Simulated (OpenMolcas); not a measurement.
# CH6Si (methylsilane): SPW92/6-31G

Wanted: energy and forces of CH6Si (methylsilane). 

Program for the calculation: OpenMolcas 26.06.

8 further runs of the same task are left out: 8 set aside as unsound or not needed.

**Experimental background.**

From NIST CCCBDB, for the gas: dipole moment 0.74 D.

The runs below are set against these values where they give the same quantity.

### 1 The structure to begin with

CH6Si: 8 atoms, total charge 0, spin state singlet. SMILES: `C[SiH3]`. Geometry: relaxed at PBE0-D4/def2-TZVP.

Bond lengths: C1–Si2 1.871 Å, C1–H3 1.092 Å, C1–H4 1.092 Å, C1–H5 1.092 Å, Si2–H6 1.488 Å, Si2–H7 1.488 Å, Si2–H8 1.488 Å. Some angles: C1–Si2–H6 110.7°, C1–Si2–H7 110.7°, C1–Si2–H8 110.7°, Si2–C1–H3 110.8°, Si2–C1–H4 110.8°, Si2–C1–H5 110.8°, H6–Si2–H7 108.2°, H6–Si2–H8 108.2°, H7–Si2–H8 108.2°, H3–C1–H4 108.1°.

### 2 Energy and forces at SPW92/6-31G

input.xyz reads:

```xyz
8

C     -0.181500     0.239740    -0.940300
Si     0.162420    -0.214550     0.841500
H     -1.240470     0.112510    -1.175580
H      0.395470    -0.391420    -1.619800
H      0.086600     1.280720    -1.133860
H     -0.624960     0.646220     1.765390
H      1.605560    -0.040010     1.159870
H     -0.203110    -1.633210     1.102780
```

job.inp reads:

```
&GATEWAY
BASLIB
$CurrDir
COORD
input.xyz
BASIS
6-31G
GROUP
NoSym
&SEWARD
&SCF
KSDFT
2
1.0 LDA_X
1.0 LDA_C_PW
THRESHOLDS
1e-09 1e-06 1e-06 1e-05
PRORBITALS
0
&ALASKA
```

The basis set 6-31G is read from a file made from the Basis Set Exchange's data (not shown).

Command:

```console
$ export MOLCAS_MEM=1860
$ pymolcas job.inp > job.log
```

Output:

```text
--- Start Module: gateway ---
[...]
--- Stop Module: gateway /rc=_RC_ALL_IS_WELL_ ---
[...]
      Basis functions           34
[...]
--- Start Module: scf ---
[...]
       Convergence after  10 Iterations
[...]
::    Total KS-DFT energy                            -329.5491532756
[...]
      Total spin, S                                     0.0000000000
[...]
      Total electronic charge=   26.000000
      Total            charge=   -0.000000
[...]
      Dipole Moment (debye):
      Origin of the operator (angstrom)=    0.0518   -0.0685    0.2685
                   X= -1.5241E-01               Y=  2.0138E-01               Z= -7.8981E-01           Total=  8.2921E-01
      Quadrupole Moment (debye*angstrom):
[...]
--- Stop Module: scf /rc=_RC_ALL_IS_WELL_ ---
[...]
--- Start Module: alaska ---
[...]
 *              Molecular gradients               *
 **************************************************
  Irreducible representation: a
 ------------------------------------------------------------------------------------------
                              X                       Y                       Z
 ------------------------------------------------------------------------------------------
  C1                4.13006940653493E-04   -5.41892790956622E-04    2.14949556666699E-03
  SI2               2.90038248102364E-04   -3.74493157590416E-04    1.50804752136935E-03
  H3                7.67313409190873E-03    9.44533392967462E-04    1.61046557276345E-03
  H4               -4.21084092972257E-03    4.60510236852696E-03    4.83176008014974E-03
  H5               -1.96647770755731E-03   -7.53189514372687E-03    1.30270014203093E-03
  H6                4.98137963351075E-03   -5.42772056468155E-03   -6.52156879119303E-03
  H7               -9.43437770562516E-03   -9.85415593766914E-04   -2.60791253248127E-03
  H8                2.25413742872771E-03    9.31178148921230E-03   -2.27298755934779E-03
[...]
--- Stop Module: alaska /rc=_RC_ALL_IS_WELL_ ---
[...]
```

It took 3.9 s on 1 thread of Arm Neoverse V2, shared host; peak memory 0.37 GiB.

### 3 What came out

At SPW92/6-31G:

```
                quantity          value
            total energy  -329.54915 Eh
           dipole moment         0.83 D
             HOMO energy       -7.93 eV
             LUMO energy        0.52 eV
           HOMO–LUMO gap        8.45 eV
largest force on an atom     0.506 eV/Å
```

What this shows: Mulliken charges run from -0.77 on C1 to +0.33 on Si2. The largest force is 0.51 eV/Å: the shape isn't a stationary point for this species at this level. Experiment gives 0.74 D for the dipole moment (NIST CCCBDB), so the computed value is 0.09 D (12 %) too high.
